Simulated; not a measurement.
# C₆H₁₂: geometry

The task, for C₆H₁₂: geometry.

Computed with an electronic-structure code (the levels named in each step, unless a step's input says otherwise).

### 1 The structure to begin with

Bond lengths (14 of 15 bonds, heavy atoms first): C1–C2 1.316 Å, C3–C4 1.316 Å, C5–C6 1.316 Å, C1–H7 1.078 Å, C1–H8 1.078 Å, C2–H9 1.078 Å, C2–H10 1.078 Å, C3–H11 1.078 Å, C3–H12 1.078 Å, C4–H13 1.078 Å, C4–H14 1.077 Å, C5–H15 1.078 Å, C5–H16 1.078 Å, C6–H17 1.078 Å. Angles (14 of 18 angles, heavy atoms first): C1–C2–H9 122.0°, C1–C2–H10 122.0°, C2–C1–H7 122.1°, C2–C1–H8 121.7°, C3–C4–H13 121.9°, C3–C4–H14 122.2°, C4–C3–H11 122.1°, C4–C3–H12 122.0°, C5–C6–H17 121.8°, C5–C6–H18 122.1°, C6–C5–H15 122.1°, C6–C5–H16 121.9°, H9–C2–H10 116.0°, H7–C1–H8 116.2°.

Coordinates:

```xyz
18

C     1.8664    1.2103   -0.0997
C     2.7236    1.8874   -0.8341
C    -0.3122   -2.7155    2.2420
C    -0.0824   -2.2825    1.0204
C    -2.1140    1.5388   -0.8702
C    -2.0815    0.3617   -1.4587
H     0.8374    1.0804   -0.3946
H     2.1554    0.7571    0.8349
H     3.7515    2.0191   -0.5379
H     2.4393    2.3440   -1.7678
H     0.2183   -2.3277    3.0964
H    -1.0424   -3.4812    2.4482
H    -0.6132   -2.6743    0.1679
H     0.6491   -1.5200    0.8098
H    -2.1345    2.4594   -1.4303
H    -2.1232    1.6382    0.2030
H    -2.0598   -0.5556   -0.8935
H    -2.0760    0.2583   -2.5316
```

### 2 A rough first relaxation, PBE-D4/def2-SVP

Input file input.yaml:

```yaml
crystal:
  periodic: [false, false, false]
  atoms:
    - { symbol: C, position_ang: [1.86638, 1.21031, -0.09974] }
    - { symbol: C, position_ang: [2.72362, 1.88739, -0.83412] }
    - { symbol: C, position_ang: [-0.31224, -2.71554, 2.24204] }
    - { symbol: C, position_ang: [-0.08241, -2.28247, 1.02041] }
    - { symbol: C, position_ang: [-2.11399, 1.53878, -0.87021] }
    - { symbol: C, position_ang: [-2.08153, 0.36173, -1.45875] }
    - { symbol: H, position_ang: [0.83742, 1.08042, -0.39459] }
    - { symbol: H, position_ang: [2.15542, 0.75706, 0.83486] }
    - { symbol: H, position_ang: [3.75154, 2.01908, -0.5379] }
    - { symbol: H, position_ang: [2.43932, 2.34399, -1.76782] }
    - { symbol: H, position_ang: [0.21834, -2.32771, 3.09642] }
    - { symbol: H, position_ang: [-1.04242, -3.48121, 2.44819] }
    - { symbol: H, position_ang: [-0.61323, -2.67433, 0.16788] }
    - { symbol: H, position_ang: [0.64911, -1.51998, 0.8098] }
    - { symbol: H, position_ang: [-2.13452, 2.45944, -1.43029] }
    - { symbol: H, position_ang: [-2.12321, 1.6382, 0.20296] }
    - { symbol: H, position_ang: [-2.05975, -0.55559, -0.89351] }
    - { symbol: H, position_ang: [-2.07604, 0.25833, -2.53159] }
basis:
  gaussian: { orbitals: def2-SVP }
hamiltonian:
  xc: pbe
  dispersion: d4
relax:
  f_tol: 0.03
  max_steps: 200
```

The run is started by

```sh
$ dft run input.yaml --threads 4 --pin off --max-ram 10240MiB --backend cpu --events-out ev --progress --plain --runs-dir out
```

After this run come: Relaxation, PBE0-D4/def2-TZVP.

**Question.** What will these runs give? Wanted: C1–C2 at PBE0-D4/def2-TZVP; C3–C4 at PBE0-D4/def2-TZVP; C5–C6 at PBE0-D4/def2-TZVP.

The runs gave:

| quantity | value |
| --- | --- |
| C1–C2 at PBE0-D4/def2-TZVP | 1.323 Å |
| C3–C4 at PBE0-D4/def2-TZVP | 1.323 Å |
| C5–C6 at PBE0-D4/def2-TZVP | 1.323 Å |

The geometry at PBE0-D4/def2-TZVP gives a rotational constant B of 0.064303 cm⁻¹ for the commonest isotopes; measured is 0.06082 cm⁻¹ (“Infrared spectra of C2H4 dimer and trimer”, 2018, arxiv:1802.03626), a miss of +5.7 %. So large a miss can be the level of theory's own, or it may mean another phase, state or a wrong row. Ground-state constants hold zero-point motion.

**Sources of the measured values.**

“Infrared spectra of C2H4 dimer and trimer”, 2018, arxiv:1802.03626 reports, for the gas of C6H12: rotational constant 0.06082 cm⁻¹.

Of two timed runs behind this (inputs of 18 atoms), the shorter took 30 s of wall time and the longer 67 s, on 4 threads of Intel Xeon at 2.7 GHz. Among them: PBE0-D4/def2-TZVP relaxation, 30 s. The hosts were shared, and the program was a development build.
